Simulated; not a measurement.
# SiOF (quartet): SPW92, PBE, r2SCAN, PBE0, B3LYP over vertical spin and charge gaps and displaced geometries, cc-pVDZ

How well do these functionals follow the top wave-function level for SiOF (quartet) over vertical spin and charge gaps and displaced geometries?

Method: cc-pVDZ, all electrons in the functionals; program: unnamed code, Gaussian basis.

The runs, in order: SPW92, PBE, r2SCAN, PBE0, B3LYP, at charge 0, quartet; charge 0, doublet; charge 0, sextet; charge 1, triplet; charge 1, quintet; displaced geometry v1; displaced geometry v2 (not every functional at every point).

32 further runs of the same task are left out: 12 for a known fault of the program, 7 that didn't finish, 13 set aside as unsound or not needed.

## 1. What is computed

The geometry is a PBE0/def2-TZVP stationary point (not a proven minimum).

3 atoms, charge 0, spin multiplicity 4.

Atoms are counted from 1 here; the program's logs count them from 0.

Bond lengths: F1–Si3 1.602 Å, O2–Si3 1.725 Å. Angles: F1–Si3–O2 115.7°.

As a file:

```
F     0.0000    0.3903    1.3102
O     0.0000    0.3975   -1.5067
Si    0.0000   -0.4905   -0.0280
```

No dispersion term is added. B3LYP takes the VWN-RPA correlation.

The geometry shown and the zero of energy belong to the point charge 0, quartet. The yardstick, UCCSDT(Q), and other wave-function levels (R restricted, U unrestricted, valence and pair active spaces) come from earlier runs.

## 2. SPW92, charge 0, quartet

The input, in.yaml:

```yaml
crystal:
  periodic: [false, false, false]
  atoms:
    - {symbol: F, position_ang: [0.000000, 0.390347, 1.310206]}
    - {symbol: O, position_ang: [0.000000, 0.397529, -1.506653]}
    - {symbol: Si, position_ang: [0.000000, -0.490510, -0.027996]}
basis:
  gaussian: {orbitals: cc-pVDZ}
magnetization: {spin_polarized: true, initial_magnetization: 3}
hamiltonian: {xc: {name: SPW92}}
```

On the command line:

```sh
> dft run in.yaml --threads 1 --pin off --events-out ev --progress --plain --max-ram 2393MiB
```

The program printed (excerpt; [...] marks lines left out):

```text
Functional definition: SPW92
  name "SPW92"
  cite "Dirac, Proc. Camb. Phil. Soc. 26, 376 (1930) doi:10.1017/S0305004100016108"
  cite "Slater, Phys. Rev. 81, 385 (1951) doi:10.1103/PhysRev.81.385"
  cite "Perdew & Wang, Phys. Rev. B 45, 13244 (1992) doi:10.1103/PhysRevB.45.13244"
[...]
509 factors; their error is unknown
[...]
mean field -12573.69991879 eV, -462.0749492558 hartree, gradient 6.6e-6 eV, S^2 3.752662; 4 other end points of the search recorded, 0 dependent functions left out
reference -12573.69994086 eV, -462.0749500665 hartree; 17, 14 occupied and 29, 32 virtual orbitals, 509 factors
Total energy: -12573.69994086 eV, -462.0749500665 hartree
```

Run time: 1.8 s. Hardware: 1 thread of Arm Neoverse V1, shared host.

From the report: ⟨S²⟩ of the determinant 3.753 (pure quartet: 3.75).

## 3. SPW92, displaced geometry v1

The input, in.yaml:

```yaml
crystal:
  periodic: [false, false, false]
  atoms:
    - {symbol: F, position_ang: [-0.020772, 0.375223, 1.336972]}
    - {symbol: O, position_ang: [-0.021605, 0.366262, -1.491040]}
    - {symbol: Si, position_ang: [0.026359, -0.462467, -0.054996]}
basis:
  gaussian: {orbitals: cc-pVDZ}
magnetization: {spin_polarized: true, initial_magnetization: 3}
hamiltonian: {xc: {name: SPW92}}
```

The command is unchanged.

The program printed (excerpt; [...] marks lines left out):

```text
Functional definition: SPW92
  name "SPW92"
  cite "Dirac, Proc. Camb. Phil. Soc. 26, 376 (1930) doi:10.1017/S0305004100016108"
  cite "Slater, Phys. Rev. 81, 385 (1951) doi:10.1103/PhysRev.81.385"
  cite "Perdew & Wang, Phys. Rev. B 45, 13244 (1992) doi:10.1103/PhysRevB.45.13244"
[...]
509 factors; their error is unknown
[...]
mean field -12573.59699847 eV, -462.0711670036 hartree, gradient 4.9e-6 eV, S^2 3.752381; 4 other end points of the search recorded, 0 dependent functions left out
reference -12573.59702053 eV, -462.0711678144 hartree; 17, 14 occupied and 29, 32 virtual orbitals, 509 factors
Total energy: -12573.59702053 eV, -462.0711678144 hartree
```

It took 1.8 s on 1 thread of Arm Neoverse V1, shared host.

From the report: ⟨S²⟩ of the determinant 3.752 (pure quartet: 3.75).

From charge 0, quartet: +9.9 kJ/mol.

## 4. SPW92, displaced geometry v2

The input, in.yaml:

```yaml
crystal:
  periodic: [false, false, false]
  atoms:
    - {symbol: F, position_ang: [0.081108, 0.398931, 1.305746]}
    - {symbol: O, position_ang: [-0.083767, 0.414487, -1.499519]}
    - {symbol: Si, position_ang: [-0.007146, -0.505976, -0.029043]}
basis:
  gaussian: {orbitals: cc-pVDZ}
magnetization: {spin_polarized: true, initial_magnetization: 3}
hamiltonian: {xc: {name: SPW92}}
```

Same command.

The program printed (excerpt; [...] marks lines left out):

```text
Functional definition: SPW92
  name "SPW92"
  cite "Dirac, Proc. Camb. Phil. Soc. 26, 376 (1930) doi:10.1017/S0305004100016108"
  cite "Slater, Phys. Rev. 81, 385 (1951) doi:10.1103/PhysRev.81.385"
  cite "Perdew & Wang, Phys. Rev. B 45, 13244 (1992) doi:10.1103/PhysRevB.45.13244"
[...]
509 factors; their error is unknown
[...]
mean field -12573.73137726 eV, -462.0761053332 hartree, gradient 5.9e-6 eV, S^2 3.752737; 4 other end points of the search recorded, 0 dependent functions left out
reference -12573.73139929 eV, -462.0761061426 hartree; 17, 14 occupied and 29, 32 virtual orbitals, 509 factors
Total energy: -12573.73139929 eV, -462.0761061426 hartree
```

It took 1.7 s on 1 thread of Arm Neoverse V1, shared host.

From the report: ⟨S²⟩ of the determinant 3.753 (pure quartet: 3.75).

From charge 0, quartet: -3.0 kJ/mol.

## 5. PBE, charge 0, quartet

The input, in.yaml:

```yaml
crystal:
  periodic: [false, false, false]
  atoms:
    - {symbol: F, position_ang: [0.000000, 0.390347, 1.310206]}
    - {symbol: O, position_ang: [0.000000, 0.397529, -1.506653]}
    - {symbol: Si, position_ang: [0.000000, -0.490510, -0.027996]}
basis:
  gaussian: {orbitals: cc-pVDZ}
magnetization: {spin_polarized: true, initial_magnetization: 3}
hamiltonian: {xc: {name: PBE}}
output: {orbitals: {seedname: orbitals}}
```

Same command.

The program printed (excerpt; [...] marks lines left out):

```text
Functional definition: PBE
  name "PBE"
  cite "Perdew, Burke & Ernzerhof, Phys. Rev. Lett. 77, 3865 (1996) doi:10.1103/PhysRevLett.77.3865"
  parent pbe
[...]
509 factors; their error is unknown
[...]
mean field -12628.91066447 eV, -464.1039067361 hartree, gradient 2.1e-6 eV, S^2 3.753136; 4 other end points of the search recorded, 0 dependent functions left out
reference -12628.91069102 eV, -464.1039077119 hartree; 17, 14 occupied and 29, 32 virtual orbitals, 509 factors
Total energy: -12628.91069102 eV, -464.1039077119 hartree
```

It took 4.2 s on 1 thread of Arm Neoverse V1, shared host.

From the report: ⟨S²⟩ of the determinant 3.753 (pure quartet: 3.75).

## 6. PBE, charge 0, doublet

Changes to in.yaml since step 5:

```diff
@@ -8,3 +8,3 @@
   gaussian: {orbitals: cc-pVDZ}
-magnetization: {spin_polarized: true, initial_magnetization: 3}
+magnetization: {spin_polarized: true, initial_magnetization: 1}
 hamiltonian: {xc: {name: PBE}}
```

The command is unchanged.

The program printed (excerpt; [...] marks lines left out):

```text
Functional definition: PBE
  name "PBE"
  cite "Perdew, Burke & Ernzerhof, Phys. Rev. Lett. 77, 3865 (1996) doi:10.1103/PhysRevLett.77.3865"
  parent pbe
[...]
509 factors; their error is unknown
[...]
mean field -12632.61499618 eV, -464.2400384157 hartree, gradient 1.0e-5 eV, S^2 0.755254; 4 other end points of the search recorded, 0 dependent functions left out
reference -12632.61501974 eV, -464.2400392813 hartree; 16, 15 occupied and 30, 31 virtual orbitals, 509 factors
Total energy: -12632.61501974 eV, -464.2400392813 hartree
```

It took 3.6 s on 1 thread of Arm Neoverse V1, shared host.

From the report: ⟨S²⟩ of the determinant 0.755 (pure doublet: 0.75).

From charge 0, quartet: -357.4 kJ/mol.

## 7. PBE, charge 0, sextet

Changes to in.yaml since step 6:

```diff
@@ -8,3 +8,3 @@
   gaussian: {orbitals: cc-pVDZ}
-magnetization: {spin_polarized: true, initial_magnetization: 1}
+magnetization: {spin_polarized: true, initial_magnetization: 5}
 hamiltonian: {xc: {name: PBE}}
```

Launched as before.

The program printed (excerpt; [...] marks lines left out):

```text
Functional definition: PBE
  name "PBE"
  cite "Perdew, Burke & Ernzerhof, Phys. Rev. Lett. 77, 3865 (1996) doi:10.1103/PhysRevLett.77.3865"
  parent pbe
[...]
509 factors; their error is unknown
[...]
mean field -12620.76500564 eV, -463.8045592954 hartree, gradient 1.2e-6 eV, S^2 8.753327; 10 other end points of the search recorded, 0 dependent functions left out
reference -12620.76503428 eV, -463.8045603479 hartree; 18, 13 occupied and 28, 33 virtual orbitals, 509 factors
Total energy: -12620.76503428 eV, -463.8045603479 hartree
```

Wall time 6.5 s (1 thread of Arm Neoverse V1, shared host).

From the report: ⟨S²⟩ of the determinant 8.753 (pure sextet: 8.75).

From charge 0, quartet: +785.9 kJ/mol.

## 8. PBE, charge 1, triplet

Changes to in.yaml since step 7:

```diff
@@ -8,3 +8,4 @@
   gaussian: {orbitals: cc-pVDZ}
-magnetization: {spin_polarized: true, initial_magnetization: 5}
+total_charge: 1
+magnetization: {spin_polarized: true, initial_magnetization: 2}
 hamiltonian: {xc: {name: PBE}}
```

Launched as before.

The program printed (excerpt; [...] marks lines left out):

```text
Functional definition: PBE
  name "PBE"
  cite "Perdew, Burke & Ernzerhof, Phys. Rev. Lett. 77, 3865 (1996) doi:10.1103/PhysRevLett.77.3865"
  parent pbe
[...]
509 factors; their error is unknown
[...]
mean field -12621.64298900 eV, -463.8368245888 hartree, gradient 8.7e-6 eV, S^2 2.004993; 4 other end points of the search recorded, 0 dependent functions left out
reference -12621.64301316 eV, -463.8368254767 hartree; 16, 14 occupied and 30, 32 virtual orbitals, 509 factors
Total energy: -12621.64301316 eV, -463.8368254767 hartree
```

It took 2.5 s on 1 thread of Arm Neoverse V1, shared host.

From the report: ⟨S²⟩ of the determinant 2.005 (pure triplet: 2.00).

From charge 0, quartet: +701.2 kJ/mol.

## 9. PBE, charge 1, quintet

Changes to in.yaml since step 8:

```diff
@@ -9,3 +9,3 @@
 total_charge: 1
-magnetization: {spin_polarized: true, initial_magnetization: 2}
+magnetization: {spin_polarized: true, initial_magnetization: 4}
 hamiltonian: {xc: {name: PBE}}
```

Same command.

The program printed (excerpt; [...] marks lines left out):

```text
Functional definition: PBE
  name "PBE"
  cite "Perdew, Burke & Ernzerhof, Phys. Rev. Lett. 77, 3865 (1996) doi:10.1103/PhysRevLett.77.3865"
  parent pbe
[...]
509 factors; their error is unknown
[...]
mean field -12616.16913640 eV, -463.6356642161 hartree, gradient 2.6e-5 eV, S^2 6.004093; 10 other end points of the search recorded, 0 dependent functions left out
reference -12616.16916486 eV, -463.6356652620 hartree; 17, 13 occupied and 29, 33 virtual orbitals, 509 factors
Total energy: -12616.16916486 eV, -463.6356652620 hartree
```

Run time: 7 s. Hardware: 1 thread of Arm Neoverse V1, shared host.

From the report: ⟨S²⟩ of the determinant 6.004 (pure quintet: 6.00).

From charge 0, quartet: +1229.4 kJ/mol.

## 10. PBE, displaced geometry v1

The input, in.yaml:

```yaml
crystal:
  periodic: [false, false, false]
  atoms:
    - {symbol: F, position_ang: [-0.020772, 0.375223, 1.336972]}
    - {symbol: O, position_ang: [-0.021605, 0.366262, -1.491040]}
    - {symbol: Si, position_ang: [0.026359, -0.462467, -0.054996]}
basis:
  gaussian: {orbitals: cc-pVDZ}
magnetization: {spin_polarized: true, initial_magnetization: 3}
hamiltonian: {xc: {name: PBE}}
output: {orbitals: {seedname: orbitals}}
```

The command is unchanged.

The program printed (excerpt; [...] marks lines left out):

```text
Functional definition: PBE
  name "PBE"
  cite "Perdew, Burke & Ernzerhof, Phys. Rev. Lett. 77, 3865 (1996) doi:10.1103/PhysRevLett.77.3865"
  parent pbe
[...]
509 factors; their error is unknown
[...]
mean field -12628.79129600 eV, -464.0995200258 hartree, gradient 3.5e-6 eV, S^2 3.752838; 4 other end points of the search recorded, 0 dependent functions left out
reference -12628.79132256 eV, -464.0995210020 hartree; 17, 14 occupied and 29, 32 virtual orbitals, 509 factors
Total energy: -12628.79132256 eV, -464.0995210020 hartree
```

It took 4.2 s on 1 thread of Arm Neoverse V1, shared host.

From the report: ⟨S²⟩ of the determinant 3.753 (pure quartet: 3.75).

From charge 0, quartet: +11.5 kJ/mol.

## 11. PBE, displaced geometry v2

The input, in.yaml:

```yaml
crystal:
  periodic: [false, false, false]
  atoms:
    - {symbol: F, position_ang: [0.081108, 0.398931, 1.305746]}
    - {symbol: O, position_ang: [-0.083767, 0.414487, -1.499519]}
    - {symbol: Si, position_ang: [-0.007146, -0.505976, -0.029043]}
basis:
  gaussian: {orbitals: cc-pVDZ}
magnetization: {spin_polarized: true, initial_magnetization: 3}
hamiltonian: {xc: {name: PBE}}
output: {orbitals: {seedname: orbitals}}
```

Same command.

The program printed (excerpt; [...] marks lines left out):

```text
Functional definition: PBE
  name "PBE"
  cite "Perdew, Burke & Ernzerhof, Phys. Rev. Lett. 77, 3865 (1996) doi:10.1103/PhysRevLett.77.3865"
  parent pbe
[...]
509 factors; their error is unknown
[...]
mean field -12628.95268691 eV, -464.1054510324 hartree, gradient 8.5e-7 eV, S^2 3.753231; 4 other end points of the search recorded, 0 dependent functions left out
reference -12628.95271339 eV, -464.1054520055 hartree; 17, 14 occupied and 29, 32 virtual orbitals, 509 factors
Total energy: -12628.95271339 eV, -464.1054520055 hartree
```

Run time: 4 s. Hardware: 1 thread of Arm Neoverse V1, shared host.

From the report: ⟨S²⟩ of the determinant 3.753 (pure quartet: 3.75).

From charge 0, quartet: -4.1 kJ/mol.

## 12. r2SCAN, charge 0, quartet

The input, in.yaml:

```yaml
crystal:
  periodic: [false, false, false]
  atoms:
    - {symbol: F, position_ang: [0.000000, 0.390347, 1.310206]}
    - {symbol: O, position_ang: [0.000000, 0.397529, -1.506653]}
    - {symbol: Si, position_ang: [0.000000, -0.490510, -0.027996]}
basis:
  gaussian: {orbitals: cc-pVDZ}
magnetization: {spin_polarized: true, initial_magnetization: 3}
hamiltonian: {xc: {name: r2SCAN}}
```

Same command.

The program printed (excerpt; [...] marks lines left out):

```text
Functional definition: r2SCAN
  name "r2SCAN"
  cite "Furness, Kaplan, Ning, Perdew & Sun, J. Phys. Chem. Lett. 11, 8208 (2020) doi:10.1021/acs.jpclett.0c02405"
  cite "Furness, Kaplan, Ning, Perdew & Sun, J. Phys. Chem. Lett. 11, 9248 (2020) doi:10.1021/acs.jpclett.0c03077"
  parent r2scan
[...]
509 factors; their error is unknown
[...]
mean field -12635.02060710 eV, -464.3284429865 hartree, gradient 3.2e-6 eV, S^2 3.756887; 2 other end points of the search recorded, 0 dependent functions left out
reference -12635.02061608 eV, -464.3284433165 hartree; 17, 14 occupied and 29, 32 virtual orbitals, 509 factors
Total energy: -12635.02061608 eV, -464.3284433165 hartree
```

Wall time 11 s (1 thread of Arm Neoverse V1, shared host).

From the report: ⟨S²⟩ of the determinant 3.757 (pure quartet: 3.75).

## 13. r2SCAN, charge 0, doublet

Changes to in.yaml since step 12:

```diff
@@ -8,3 +8,3 @@
   gaussian: {orbitals: cc-pVDZ}
-magnetization: {spin_polarized: true, initial_magnetization: 3}
+magnetization: {spin_polarized: true, initial_magnetization: 1}
 hamiltonian: {xc: {name: r2SCAN}}
```

The command is unchanged.

The program printed (excerpt; [...] marks lines left out):

```text
Functional definition: r2SCAN
  name "r2SCAN"
  cite "Furness, Kaplan, Ning, Perdew & Sun, J. Phys. Chem. Lett. 11, 8208 (2020) doi:10.1021/acs.jpclett.0c02405"
  cite "Furness, Kaplan, Ning, Perdew & Sun, J. Phys. Chem. Lett. 11, 9248 (2020) doi:10.1021/acs.jpclett.0c03077"
  parent r2scan
[...]
509 factors; their error is unknown
[...]
mean field -12638.31827718 eV, -464.4496301266 hartree, gradient 2.9e-5 eV, S^2 0.764772; 4 other end points of the search recorded, 0 dependent functions left out
reference -12638.31828503 eV, -464.4496304149 hartree; 16, 15 occupied and 30, 31 virtual orbitals, 509 factors
Total energy: -12638.31828503 eV, -464.4496304149 hartree
```

Wall time 5 s (1 thread of Arm Neoverse V1, shared host).

From the report: ⟨S²⟩ of the determinant 0.765 (pure doublet: 0.75).

From charge 0, quartet: -318.2 kJ/mol.

## 14. r2SCAN, charge 0, sextet

Changes to in.yaml since step 13:

```diff
@@ -8,3 +8,4 @@
   gaussian: {orbitals: cc-pVDZ}
-magnetization: {spin_polarized: true, initial_magnetization: 1}
+magnetization: {spin_polarized: true, initial_magnetization: 5}
 hamiltonian: {xc: {name: r2SCAN}}
+output: {forces: true}
```

Launched as before.

The program printed:

```text
Functional definition: r2SCAN
  name "r2SCAN"
  cite "Furness, Kaplan, Ning, Perdew & Sun, J. Phys. Chem. Lett. 11, 8208 (2020) doi:10.1021/acs.jpclett.0c02405"
  cite "Furness, Kaplan, Ning, Perdew & Sun, J. Phys. Chem. Lett. 11, 9248 (2020) doi:10.1021/acs.jpclett.0c03077"
  parent r2scan
  parameter k0 = 0.174
  parameter k1 = 0.065
  parameter a1 = 4.9479
  exchange = r2scan_x(k0 = k0, k1 = k1, a1 = a1)
  correlation = r2scan_c
509 factors; their error is unknown
mean field evaluation 1: about -12624.8109 eV, gradient 2.1e1 eV
mean field evaluation 2: about -12557.5566 eV, gradient 1.1e2 eV
mean field evaluation 4: about -12626.7565 eV, gradient 3.9e0 eV
mean field evaluation 8: about -12626.8386 eV, gradient 1.6e-1 eV
mean field evaluation 16: about -12626.8144 eV, gradient 6.0e-4 eV
mean field evaluation 32: about -12626.1752 eV, gradient 1.2e1 eV
mean field evaluation 64: about -12626.8144 eV, gradient 7.9e-6 eV
mean field evaluation 96: about -12624.2467 eV, gradient 7.1e0 eV
mean field -12626.81439514 eV, -464.0268702592 hartree, gradient 5.7e-6 eV, S^2 8.757628; 10 other end points of the search recorded, 0 dependent functions left out
the calculation of the forces begins
reference -12626.81440465 eV, -464.0268706085 hartree; 18, 13 occupied and 28, 33 virtual orbitals, 509 factors
Total energy: -12626.81440465 eV, -464.0268706085 hartree
Atom 0 at     0.000000     0.390347     1.310206 Å, force     0.000000     1.295087     4.707631 eV/Å
Atom 1 at     0.000000     0.397529    -1.506653 Å, force     0.000000     3.273802    -8.169117 eV/Å
Atom 2 at     0.000000    -0.490510    -0.027996 Å, force    -0.000000    -4.568889     3.461485 eV/Å
Dipole moment:     0.000000    -0.102999    -0.540272 e Å
```

Run time: 14 s. Hardware: 1 thread of Arm Neoverse V1, shared host.

From the report: ⟨S²⟩ of the determinant 8.758 (pure sextet: 8.75).

From charge 0, quartet: +791.8 kJ/mol.

## 15. r2SCAN, charge 1, triplet

Changes to in.yaml since step 14:

```diff
@@ -8,3 +8,4 @@
   gaussian: {orbitals: cc-pVDZ}
-magnetization: {spin_polarized: true, initial_magnetization: 5}
+total_charge: 1
+magnetization: {spin_polarized: true, initial_magnetization: 2}
 hamiltonian: {xc: {name: r2SCAN}}
```

Same command.

The program printed:

```text
Functional definition: r2SCAN
  name "r2SCAN"
  cite "Furness, Kaplan, Ning, Perdew & Sun, J. Phys. Chem. Lett. 11, 8208 (2020) doi:10.1021/acs.jpclett.0c02405"
  cite "Furness, Kaplan, Ning, Perdew & Sun, J. Phys. Chem. Lett. 11, 9248 (2020) doi:10.1021/acs.jpclett.0c03077"
  parent r2scan
  parameter k0 = 0.174
  parameter k1 = 0.065
  parameter a1 = 4.9479
  exchange = r2scan_x(k0 = k0, k1 = k1, a1 = a1)
  correlation = r2scan_c
509 factors; their error is unknown
mean field evaluation 1: about -12613.6363 eV, gradient 6.1e1 eV
mean field evaluation 2: about -12510.8086 eV, gradient 1.6e2 eV
mean field evaluation 4: about -12622.0422 eV, gradient 3.7e1 eV
mean field evaluation 8: about -12627.5015 eV, gradient 1.2e-1 eV
mean field evaluation 16: about -12627.4774 eV, gradient 1.1e-4 eV
mean field -12627.47742321 eV, -464.0512360914 hartree, gradient 9.7e-6 eV, S^2 2.009922; 1 other end points of the search recorded, 0 dependent functions left out
the calculation of the forces begins
reference -12627.47743101 eV, -464.0512363778 hartree; 16, 14 occupied and 30, 32 virtual orbitals, 509 factors
Total energy: -12627.47743101 eV, -464.0512363778 hartree
Atom 0 at     0.000000     0.390347     1.310206 Å, force    -0.000000     0.004197    -0.207383 eV/Å
Atom 1 at     0.000000     0.397529    -1.506653 Å, force     0.000000    -0.221201     0.580346 eV/Å
Atom 2 at     0.000000    -0.490510    -0.027996 Å, force    -0.000000     0.217004    -0.372963 eV/Å
Dipole moment:    -0.000000    -0.621967    -0.120879 e Å
```

Wall time 6 s (1 thread of Arm Neoverse V1, shared host).

From the report: ⟨S²⟩ of the determinant 2.010 (pure triplet: 2.00).

From charge 0, quartet: +727.8 kJ/mol.

## 16. r2SCAN, charge 1, quintet

Changes to in.yaml since step 15:

```diff
@@ -9,4 +9,3 @@
 total_charge: 1
-magnetization: {spin_polarized: true, initial_magnetization: 2}
+magnetization: {spin_polarized: true, initial_magnetization: 4}
 hamiltonian: {xc: {name: r2SCAN}}
-output: {forces: true}
```

Same command.

The program printed (excerpt; [...] marks lines left out):

```text
Functional definition: r2SCAN
  name "r2SCAN"
  cite "Furness, Kaplan, Ning, Perdew & Sun, J. Phys. Chem. Lett. 11, 8208 (2020) doi:10.1021/acs.jpclett.0c02405"
  cite "Furness, Kaplan, Ning, Perdew & Sun, J. Phys. Chem. Lett. 11, 9248 (2020) doi:10.1021/acs.jpclett.0c03077"
  parent r2scan
[...]
509 factors; their error is unknown
[...]
mean field -12622.15812619 eV, -463.8557555313 hartree, gradient 3.7e-5 eV, S^2 6.008452; 10 other end points of the search recorded, 0 dependent functions left out
reference -12622.15813548 eV, -463.8557558728 hartree; 17, 13 occupied and 29, 33 virtual orbitals, 509 factors
Total energy: -12622.15813548 eV, -463.8557558728 hartree
```

Wall time 19 s (1 thread of Arm Neoverse V1, shared host).

From the report: ⟨S²⟩ of the determinant 6.008 (pure quintet: 6.00).

From charge 0, quartet: +1241.0 kJ/mol.

(Continued in part 2 of 3.)
